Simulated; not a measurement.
According to the unnamed program at the PBE level (PAW), BaZrO3 in the cubic perovskite structure (Pm-3m) relaxes to a = 4.227 Å. Ba has 12 nearest neighbours from 2.99 Å (cuboctahedral); Zr has 6 nearest neighbours from 2.11 Å (octahedral). Against the elements it lies at -3.27 eV/atom, with no fitted shifts.

The Kohn–Sham gap is 3.18 eV (indirect). The valence maximum lies at R and the conduction minimum at Γ. Gap from PBE with spin–orbit coupling: 3.15 eV.

The bulk modulus is 149 GPa.

Measured, for comparison: gap (eV) 5.30 [optical gap; temperature not stated; as given in Woong-Jhae Lee, Hyung Joon Kim, Jeonghun Kang et al., Annual Review of Materials Research (2017), arXiv:1707.09778] against 3.18 (3.15 with spin–orbit coupling); a (Å) 4.191 [temperature not stated; as given in arXiv:1010.1170] against 4.227; B₀ (GPa) 189 [temperature not stated; as given in M. Sepliarsky, R. Machado, S. Tinte et al., Physical review. B. (2023), arXiv:2212.03924] against 149. The calculation is for a static lattice.

The PBE relaxation kept the symmetry of its start. The run is not spin-polarised. The references are the lowest solids computed at this level, not always the standard phases (solids in place of the gases). Scalar-relativistic: spin–orbit coupling is off unless named, which matters more the heavier the elements.

Potentials: the later of the program's two PAW sets.
